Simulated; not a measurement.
MnSn2 in space group I4/mcm (No. 140; Mn on 4a, Sn on 8h), plane-wave PAW PBE, all energies at zero smearing, with the estimated change up to a 700 eV cutoff added, with one set of potentials and settings (totals compare only within such a set). Cell of 6 atoms (2 Mn, 4 Sn): -31894.376 eV.

```tsv
element	reference phase	E (eV/atom)
Mn	I-43m, 29 atoms in the cell, spin-polarised	-3898.8617
Sn	Fd-3m, 2 atoms in the cell	-6024.2128
```

Formation energy per atom, worked out: (-31894.376 − 2×(-3898.8617) − 4×(-6024.2128))/6 = 0.033 eV/atom (3 kJ per mol of atoms), at 0 K, without zero-point energy or fitted corrections.

Measured, for comparison: ΔH_f (eV/atom) -0.09 [room temperature; 298 K; as given in Amanda Wang, Ryan Kingsbury, Matthew McDermott et al., Scientific Reports (2021), doi:10.1038/s41598-021-94550-5] against 0.03. The calculation is for a static lattice.

The workflow started from an entry of the Crystallography Open Database (COD). Its standing as an ambient phase is unchecked. The cell was relaxed with PBE under the symmetry of its start; its stability against distortions is not shown here. Magnetic state: ferromagnetic, chosen from 3 collinear starts compared on coarse meshes (ties went to the first, and starts can fall back to one state), not a proven ground state. The references are the lowest solids computed at this level, not always the standard phases. Scalar-relativistic: spin–orbit coupling is off unless named, which matters more the heavier the elements.

Potentials: the later of the program's two PAW sets.
